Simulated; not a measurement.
# The nitrogen atom (quartet): density functionals in def2-TZVPD, part 2 of 2

Gaussian basis; def2-TZVPD, all electrons in the functionals, frozen cores in the correlation of double hybrids and RPA. Earlier steps stand in the parts before.

## 16. HSE06 (unrestricted)

File in.yaml:

```yaml
crystal:
  periodic: [false, false, false]
  atoms:
    - {symbol: N, position_ang: [0.000000, 0.000000, 0.000000]}
basis:
  gaussian: {orbitals: def2-TZVPD}
magnetization: {spin_polarized: true, initial_magnetization: 3}
hamiltonian: {xc: {name: HSE06}}
```

On the command line:

```
$ dft run in.yaml --threads 1 --pin off --events-out ev --progress --plain --max-ram 2393MiB
```

The log of the run, shortened:

```text
Functional definition: HSE06
  name "HSE06"
  cite "Heyd, Scuseria & Ernzerhof, J. Chem. Phys. 118, 8207 (2003) doi:10.1063/1.1564060"
  cite "Krukau, Vydrov, Izmaylov & Scuseria, J. Chem. Phys. 125, 224106 (2006) doi:10.1063/1.2404663"
  cite "Heyd & Scuseria, J. Chem. Phys. 120, 7274 (2004) doi:10.1063/1.1668634"
  cite "Ernzerhof & Perdew, J. Chem. Phys. 109, 3313 (1998) doi:10.1063/1.476928"
  cite "Perdew, Burke & Ernzerhof, Phys. Rev. Lett. 77, 3865 (1996) doi:10.1103/PhysRevLett.77.3865"
  parent pbe
[...]
  # The whole range is PBE's own exchange, as in plane waves. The composition of these papers is wPBEh.
[...]
179 factors; their error is unknown
14 factors; integrals over basis functions are off by at most 5.4e-5 eV
[...]
mean field -1484.13769821 eV, -54.5410544245 hartree, gradient 1.1e-5 eV, S^2 3.753088; 0 other end points of the search recorded, 0 dependent functions left out
reference -1484.13771923 eV, -54.5410551971 hartree; 5, 2 occupied and 32, 35 virtual orbitals, 179 factors
Total energy: -1484.13771923 eV, -54.5410551971 hartree
```

Wall time 0.18 s (1 thread of Intel Xeon 6975P-C, shared host).

From the report: ⟨S²⟩ of the determinant 3.753 (pure quartet: 3.75).

## 17. B2PLYP (unrestricted)

in.yaml, as its differences from that of step 16:

```diff
@@ -7,2 +7,3 @@
 magnetization: {spin_polarized: true, initial_magnetization: 3}
-hamiltonian: {xc: {name: HSE06}}
+hamiltonian: {xc: {name: B2PLYP}}
+correlation: {electrons: outside_noble_gas}
```

Launched as before.

The log of the run, shortened:

```text
Functional definition: B2PLYP
  name "B2PLYP"
  cite "Grimme, J. Chem. Phys. 124, 034108 (2006) doi:10.1063/1.2148954"
  cite "Becke, Phys. Rev. A 38, 3098 (1988) doi:10.1103/PhysRevA.38.3098"
  cite "Lee, Yang & Parr, Phys. Rev. B 37, 785 (1988) doi:10.1103/PhysRevB.37.785"
[...]
233 factors; integrals over basis functions are off by at most 1.2e-4 eV
[...]
mean field -1484.08499831 eV, -54.5391177391 hartree, gradient 6.3e-6 eV, S^2 3.754917; 0 other end points of the search recorded, 0 dependent functions left out
1 core orbitals not correlated: weight in the atoms' cores, before any rotation towards them, 1.000 or more for the frozen orbitals, at most 0.000 for the correlated occupied ones
reference -1484.08508667 eV, -54.5391209862 hartree; 4, 1 occupied and 32, 35 virtual orbitals, 233 factors
second order -3.06313063 eV of doubles, -0.00000000 eV of singles
Total energy: -1484.91213194 eV, -54.5695143393 hartree
```

Run time: 0.18 s. Hardware: 1 thread of Intel Xeon 6975P-C, shared host.

From the report: ⟨S²⟩ of the determinant 3.755 (pure quartet: 3.75).

## 18. PBE-QIDH (unrestricted)

in.yaml, as its differences from that of step 17:

```diff
@@ -7,3 +7,3 @@
 magnetization: {spin_polarized: true, initial_magnetization: 3}
-hamiltonian: {xc: {name: B2PLYP}}
+hamiltonian: {xc: {name: PBE-QIDH}}
 correlation: {electrons: outside_noble_gas}
```

The command is unchanged.

The log of the run, shortened:

```text
Functional definition: PBE-QIDH
  name "PBE-QIDH"
  cite "Brémond, Sancho-García, Pérez-Jiménez & Adamo, J. Chem. Phys. 141, 031101 (2014) doi:10.1063/1.4890314"
  cite "Perdew, Burke & Ernzerhof, Phys. Rev. Lett. 77, 3865 (1996) doi:10.1103/PhysRevLett.77.3865"
[...]
233 factors; integrals over basis functions are off by at most 1.2e-4 eV
[...]
mean field -1483.19219782 eV, -54.5063079261 hartree, gradient 8.8e-7 eV, S^2 3.754878; 0 other end points of the search recorded, 0 dependent functions left out
1 core orbitals not correlated: weight in the atoms' cores, before any rotation towards them, 1.000 or more for the frozen orbitals, at most 0.000 for the correlated occupied ones
reference -1483.19220454 eV, -54.5063081729 hartree; 4, 1 occupied and 32, 35 virtual orbitals, 233 factors
second order -2.87295534 eV of doubles, -0.00000000 eV of singles
Total energy: -1484.14985632 eV, -54.5415012267 hartree
```

It took 0.18 s on 1 thread of Intel Xeon 6975P-C, shared host.

From the report: ⟨S²⟩ of the determinant 3.755 (pure quartet: 3.75).

## 19. RPA-PBE

File in.yaml:

```yaml
crystal:
  periodic: [false, false, false]
  atoms:
    - {symbol: N, position_ang: [0.000000, 0.000000, 0.000000]}
basis:
  gaussian: {orbitals: def2-TZVPD}
magnetization: {spin_polarized: true, initial_magnetization: 3}
hamiltonian: {xc: {name: PBE}}
correlation: {method: rpa, electrons: outside_noble_gas}
```

Launched as before.

The log of the run:

```text
Functional definition: PBE
  name "PBE"
  cite "Perdew, Burke & Ernzerhof, Phys. Rev. Lett. 77, 3865 (1996) doi:10.1103/PhysRevLett.77.3865"
  parent pbe
  parameter kappa = 0.804
  parameter beta = 0.06672455060314922
  exchange = pbe_x(kappa = kappa, mu = beta*pi^2/3)
  correlation = pbe_c(beta = beta)
233 factors; integrals over basis functions are off by at most 1.2e-4 eV
mean field evaluation 1: about -1483.5603 eV, gradient 8.9e0 eV
mean field evaluation 2: about -1483.5602 eV, gradient 8.9e0 eV
mean field evaluation 4: about -1483.8977 eV, gradient 1.3e-1 eV
mean field evaluation 8: about -1483.8977 eV, gradient 2.7e-4 eV
mean field -1483.89774470 eV, -54.5322362959 hartree, gradient 8.9e-6 eV, S^2 3.752573; 0 other end points of the search recorded, 0 dependent functions left out
1 core orbitals not correlated: weight in the atoms' cores, before any rotation towards them, 1.000 or more for the frozen orbitals, at most 0.000 for the correlated occupied ones
reference -1480.25502475 eV, -54.3983688068 hartree; 4, 1 occupied and 32, 35 virtual orbitals, 233 factors
Total energy: -1485.54915799 eV, -54.5929246147 hartree
```

Wall time 0.21 s (1 thread of Intel Xeon 6975P-C, shared host).

From the report: ⟨S²⟩ of the determinant 3.753 (pure quartet: 3.75).

## 20. Side by side

| functional | energy (eV) | ⟨S²⟩ | time |
| --- | --- | --- | --- |
| SPW92 | -1472.9675 | 3.753 | 0.09 s |
| PBE | -1483.8978 | 3.753 | 0.15 s |
| BLYP | -1485.4558 | 3.753 | 0.15 s |
| revPBE | -1485.4104 | 3.753 | 0.15 s |
| r2SCAN | -1485.2269 | 3.755 | 0.39 s |
| B97M-V | -1485.6949 | 3.757 | 0.33 s |
| PBE0 | -1484.2147 | 3.753 | 0.18 s |
| B3LYP | -1485.8518 | 3.754 | 0.18 s |
| r2SCANh | -1485.2306 | 3.755 | 0.33 s |
| r2SCAN0 | -1485.2381 | 3.755 | 0.3 s |
| BHLYP | -1485.4939 | 3.754 | 0.24 s |
| CAM-B3LYP | -1485.2710 | 3.753 | 0.18 s |
| wB97X-V | -1485.3705 | 3.754 | 0.33 s |
| wB97M-V | -1485.5420 | 3.753 | 0.33 s |
| HSE06 | -1484.1377 | 3.753 | 0.18 s |
| B2PLYP | -1484.9121 | 3.755 | 0.18 s |
| PBE-QIDH | -1484.1499 | 3.755 | 0.18 s |
| RPA-PBE | -1485.5492 | 3.753 | 0.21 s |

Orbital levels of the runs that wrote orbitals: PBE HOMO -8.23, LUMO -4.02 eV; PBE0 HOMO -10.18, LUMO -2.22 eV; wB97M-V HOMO -12.49, LUMO -0.04 eV.

## 21. What came out

What follows sums up all 2 parts.

| quantity | value |
| --- | --- |
| spread of total energies | 12.9 eV |
| quickest, slowest | SPW92 0.09 s, r2SCAN 0.39 s |

In words: Total energies of different functionals can't be ranked; only differences within one functional count. These atomic energies are the zero for atomisation energies at the same level.
